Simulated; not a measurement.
# LiC+ (singlet): correlated methods under varied settings at distance C1–Li2 = 2.566 Å

What do other methods and options give for LiC+ (singlet) at this geometry, and how long do they take?

Method: the settings change from run to run; program: unnamed code, Gaussian basis.

43 further runs of the same task are left out: 19 for a known fault of the program, 12 that didn't finish, 12 set aside as unsound or not needed. Runs told in other sessions of the task aren't counted.

**1. The system**

The geometry derives from a PBE0/def2-TZVP stationary point (not a proven minimum). One bond is set to the value named and the two fragments are kept rigid.

2 atoms, charge 1, spin multiplicity 1.

Atoms are counted from 1 here; the program's logs count them from 0.

No contacts short enough for the rule that draws bonds.

**2. MRCISD+Q(2,8)/6-31G***

in.yaml

```yaml
crystal:
  periodic: [false, false, false]
  atoms:
    - {symbol: C, position_ang: [0.000000, 0.000000, 0.000000]}
    - {symbol: Li, position_ang: [0.000000, 0.000000, 2.566000]}
basis:
  gaussian: {orbitals: "6-31G*"}
total_charge: 1
correlation: {method: fic_mrcisd_q, electrons: valence, active_space: {window: {electrons: 2, orbitals: 8}}}
```

The run is started by

```
dft run in.yaml --threads 1 --pin off --events-out ev --progress --plain --max-ram 2393MiB
```

The log of the run:

```text
Functional definition: HF
  name "HF"
  cite "Fock, Z. Phys. 61, 126 (1930) doi:10.1007/BF01340294"
  parent pbe
  exchange = exact_x
  correlation = 0
283 factors; integrals over basis functions are off by at most 5.8e-4 eV
mean field evaluation 1: about -1220.5320 eV, gradient 8.8e0 eV
mean field evaluation 2: about -1220.5361 eV, gradient 8.9e0 eV
mean field evaluation 4: about -1220.7865 eV, gradient 3.0e-1 eV
mean field evaluation 8: about -1220.7868 eV, gradient 2.2e-3 eV
mean field evaluation 16: about -1219.6596 eV, gradient 2.2e-1 eV
mean field evaluation 32: about -1220.2108 eV, gradient 2.9e0 eV
mean field -1220.78682476 eV, -44.8630883309 hartree, gradient 6.6e-7 eV, S^2 0.000000; 5 other end points of the search recorded, 0 dependent functions left out; unrestricted orbitals would lower it
reference -1220.78682476 eV, -44.8630883309 hartree; 4, 4 occupied and 26, 26 virtual orbitals, 283 factors
state -1222.07705517 eV, -44.9105034241 hartree
contracted CI cycle   1: correlation 0.00000000 eV, 0.0000000000 hartree, residual 9.12e0 eV
contracted CI cycle   2: correlation -1.19349730 eV, -0.0438602167 hartree, residual 2.70e0 eV
contracted CI cycle   3: correlation -1.35194940 eV, -0.0496832239 hartree, residual 1.49e0 eV
contracted CI cycle   4: correlation -1.41857250 eV, -0.0521315777 hartree, residual 1.18e0 eV
contracted CI cycle   5: correlation -1.45727941 eV, -0.0535540307 hartree, residual 7.79e-1 eV
contracted CI cycle   6: correlation -1.46941294 eV, -0.0539999296 hartree, residual 4.43e-1 eV
contracted CI cycle   7: correlation -1.47306631 eV, -0.0541341886 hartree, residual 2.38e-1 eV
contracted CI cycle   8: correlation -1.47411405 eV, -0.0541726921 hartree, residual 1.19e-1 eV
contracted CI cycle   9: correlation -1.47439786 eV, -0.0541831218 hartree, residual 5.13e-2 eV
contracted CI cycle  10: correlation -1.47444479 eV, -0.0541848467 hartree, residual 2.17e-2 eV
contracted CI cycle  11: correlation -1.47445351 eV, -0.0541851670 hartree, residual 9.47e-3 eV
contracted CI cycle  12: correlation -1.47445511 eV, -0.0541852260 hartree, residual 4.50e-3 eV
contracted CI cycle  13: correlation -1.47445541 eV, -0.0541852368 hartree, residual 1.52e-3 eV
contracted CI cycle  14: correlation -1.47445544 eV, -0.0541852380 hartree, residual 4.80e-4 eV
state -1222.07705517 eV, -44.9105034241 hartree; corrected -1223.64618700 eV, -44.9681679550 hartree
WARN: 1 active orbitals are nearly empty or full. The corrections depend on them more than the energy does, and are more stable in an active space without them
Total energy: -1223.64618700 eV, -44.9681679550 hartree
```

Wall time 2.6 s (1 thread of Arm Neoverse V1, shared host).

From the report: 24 determinants; active occupations 1.90, 0.05, 0.05, 0.01, 0.00, 0.00, 0.00, 0.00. The report marks this result as in doubt.

**3. CCSD/x2c-TZVPPall**

in.yaml

```yaml
crystal:
  periodic: [false, false, false]
  atoms:
    - {symbol: C, position_ang: [0.000000, 0.000000, 0.000000]}
    - {symbol: Li, position_ang: [0.000000, 0.000000, 2.566000]}
basis:
  gaussian: {orbitals: x2c-TZVPPall}
total_charge: 1
magnetization: {spin_polarized: false}
hamiltonian: {xc: {name: r2SCAN}}
correlation: {method: ccsd, electrons: all}
```

Same command.

The log of the run:

```text
Functional definition: r2SCAN
  name "r2SCAN"
  cite "Furness, Kaplan, Ning, Perdew & Sun, J. Phys. Chem. Lett. 11, 8208 (2020) doi:10.1021/acs.jpclett.0c02405"
  cite "Furness, Kaplan, Ning, Perdew & Sun, J. Phys. Chem. Lett. 11, 9248 (2020) doi:10.1021/acs.jpclett.0c03077"
  parent r2scan
  parameter k0 = 0.174
  parameter k1 = 0.065
  parameter a1 = 4.9479
  exchange = r2scan_x(k0 = k0, k1 = k1, a1 = a1)
  correlation = r2scan_c
338 factors; integrals over basis functions are off by at most 8.0e-4 eV
mean field evaluation 1: about -1224.5494 eV, gradient 2.5e1 eV
mean field evaluation 2: about -1224.5493 eV, gradient 2.5e1 eV
mean field evaluation 4: about -1226.6668 eV, gradient 1.2e0 eV
mean field evaluation 8: about -1226.6746 eV, gradient 2.6e-3 eV
mean field evaluation 16: about -1225.5435 eV, gradient 5.5e0 eV
mean field evaluation 32: about -1226.6745 eV, gradient 1.1e-1 eV
mean field -1226.67455539 eV, -45.0794584406 hartree, gradient 1.7e-6 eV, S^2 0.000000; 5 other end points of the search recorded, 0 dependent functions left out; unrestricted orbitals would lower it
mean field evaluation 64: about -1222.8321 eV, gradient 1.4e-1 eV
unrestricted determinant -1222.83223171 eV, -44.9382556500 hartree, S^2 0.9955
reference -1221.40115527 eV, -44.8856645607 hartree; 4, 4 occupied and 46, 46 virtual orbitals, 338 factors
second order -3.59795284 eV of doubles, -0.06864034 eV of singles
cycle   1  -4.24268956 eV  change   -5.8e-1 eV  update   6.0e-2
cycle   2  -4.52279918 eV  change   -2.8e-1 eV  update   3.3e-2
cycle   3  -4.55661538 eV  change   -3.4e-2 eV  update   2.0e-2
cycle   4  -4.58305799 eV  change   -2.6e-2 eV  update   1.5e-2
cycle   5  -4.62272504 eV  change   -4.0e-2 eV  update   1.0e-2
cycle   6  -4.63017539 eV  change   -7.5e-3 eV  update   3.5e-3
cycle   7  -4.63053778 eV  change   -3.6e-4 eV  update   1.2e-3
cycle   8  -4.63143024 eV  change   -8.9e-4 eV  update   4.0e-4
cycle   9  -4.63146737 eV  change   -3.7e-5 eV  update   1.6e-4
cycle  10  -4.63133096 eV  change    1.4e-4 eV  update   4.9e-5
cycle  11  -4.63135327 eV  change   -2.2e-5 eV  update   1.3e-5
cycle  12  -4.63135014 eV  change    3.1e-6 eV  update   4.4e-6
Total energy: -1226.03250541 eV, -45.0558635391 hartree
Relativity: scalar
```

Run time: 3.4 s. Hardware: 1 thread of Arm Neoverse V1, shared host.

From the report: correlation -4.6314 eV; T1 0.011; largest double amplitude 0.17. The orbitals are Kohn-Sham ones, so correlation energy and T1 don't compare with those on Hartree-Fock orbitals.

**4. BCCD on UHF/def2-SVPD**

in.yaml

```yaml
crystal:
  periodic: [false, false, false]
  atoms:
    - {symbol: C, position_ang: [0.000000, 0.000000, 0.000000]}
    - {symbol: Li, position_ang: [0.000000, 0.000000, 2.566000]}
basis:
  gaussian: {orbitals: def2-SVPD}
total_charge: 1
magnetization: {spin_polarized: true, initial_magnetization: 0}
correlation: {method: bccd, electrons: all}
scf: {lower_state_search: off}
```

Same command.

The log of the run:

```text
Functional definition: HF
  name "HF"
  cite "Fock, Z. Phys. 61, 126 (1930) doi:10.1007/BF01340294"
  parent pbe
  exchange = exact_x
  correlation = 0
these checks for a lower state are left out or cut short: stability, starts, cluster_reference, orbital_swaps, neighbouring_geometries, increment
369 factors; integrals over basis functions are off by at most 2.6e-4 eV
mean field evaluation 1: about -1219.4288 eV, gradient 6.0e0 eV
mean field evaluation 2: about -1219.4252 eV, gradient 6.0e0 eV
mean field evaluation 4: about -1219.6987 eV, gradient 2.1e-1 eV
mean field evaluation 8: about -1219.6985 eV, gradient 1.0e-6 eV
mean field -1219.69851124 eV, -44.8230935468 hartree, gradient 2.7e-6 eV, S^2 0.000000; 0 other end points of the search recorded, 0 dependent functions left out
reference -1219.69851124 eV, -44.8230935468 hartree; 4, 4 occupied and 28, 28 virtual orbitals, 369 factors
second order -1.98183181 eV of doubles, -0.00000000 eV of singles
cycle   1  -2.46335458 eV  change   -4.8e-1 eV  update   6.3e-2
cycle   2  -2.74739217 eV  change   -2.8e-1 eV  update   3.5e-2
cycle   3  -2.78796276 eV  change   -4.1e-2 eV  update   1.9e-2
cycle   4  -2.81110516 eV  change   -2.3e-2 eV  update   1.4e-2
cycle   5  -2.84814640 eV  change   -3.7e-2 eV  update   1.1e-2
cycle   6  -2.85447442 eV  change   -6.3e-3 eV  update   3.8e-3
cycle   7  -2.85679241 eV  change   -2.3e-3 eV  update   1.4e-3
cycle   8  -2.85808634 eV  change   -1.3e-3 eV  update   4.5e-4
cycle   9  -2.85777795 eV  change    3.1e-4 eV  update   1.6e-4
cycle  10  -2.85774082 eV  change    3.7e-5 eV  update   4.4e-5
cycle  11  -2.85775756 eV  change   -1.7e-5 eV  update   1.3e-5
cycle  12  -2.85775882 eV  change   -1.3e-6 eV  update   4.1e-6
Total energy: -1222.55627006 eV, -44.9281142462 hartree
Checks for a lower state left out: stability, starts, cluster_reference, orbital_swaps, neighbouring_geometries, increment
```

Wall time 0.45 s (1 thread of Arm Neoverse V1, shared host).

From the report: ⟨S²⟩ of the determinant 0.000 (pure singlet: 0.00); correlation -2.8578 eV; largest double amplitude 0.17.

**5. MP2 on UHF/def2-SVP**

in.yaml

```yaml
crystal:
  periodic: [false, false, false]
  atoms:
    - {symbol: C, position_ang: [0.000000, 0.000000, 0.000000]}
    - {symbol: Li, position_ang: [0.000000, 0.000000, 2.566000]}
basis:
  gaussian: {orbitals: def2-SVP}
total_charge: 1
magnetization: {spin_polarized: true, initial_magnetization: 0}
correlation: {method: mp2, electrons: outside_noble_gas}
```

Same command.

The log of the run:

```text
Functional definition: HF
  name "HF"
  cite "Fock, Z. Phys. 61, 126 (1930) doi:10.1007/BF01340294"
  parent pbe
  exchange = exact_x
  correlation = 0
273 factors; integrals over basis functions are off by at most 2.3e-4 eV
mean field evaluation 1: about -1219.3638 eV, gradient 5.7e0 eV
mean field evaluation 2: about -1219.3634 eV, gradient 5.7e0 eV
mean field evaluation 4: about -1219.6221 eV, gradient 2.0e-1 eV
mean field evaluation 8: about -1219.6222 eV, gradient 1.1e-6 eV
mean field evaluation 16: about -1220.7714 eV, gradient 1.9e0 eV
mean field evaluation 32: about -1219.6222 eV, gradient 2.0e-6 eV
mean field evaluation 64: about -1220.8852 eV, gradient 2.3e-6 eV
mean field evaluation 96: about -1220.8887 eV, gradient 6.4e-1 eV
mean field evaluation 128: about -1220.9151 eV, gradient 3.7e-2 eV
mean field evaluation 160: about -1220.8852 eV, gradient 4.2e-6 eV
mean field evaluation 192: about -1219.6222 eV, gradient 6.4e-6 eV
mean field -1220.91890962 eV, -44.8679423601 hartree, gradient 1.7e-6 eV, S^2 0.984895; 19 other end points of the search recorded, 0 dependent functions left out
2 core orbitals not correlated: weight in the atoms' cores, before any rotation towards them, 1.000 or more for the frozen orbitals, at most 0.000 for the correlated occupied ones
reference -1220.91890962 eV, -44.8679423601 hartree; 2, 2 occupied and 19, 19 virtual orbitals, 273 factors
second order -1.32764064 eV of doubles, -0.00000000 eV of singles
Total energy: -1222.24655027 eV, -44.9167322538 hartree
```

Run time: 0.33 s. Hardware: 1 thread of Arm Neoverse V1, shared host.

From the report: ⟨S²⟩ of the determinant 0.985 (pure singlet: 0.00). The determinant of MP2 (⟨S²⟩ 0.98) is far from a pure spin state, so its energy mixes those of several spin states; that is harmless only where they are near-degenerate.

(Continued in part 2 of 2.)
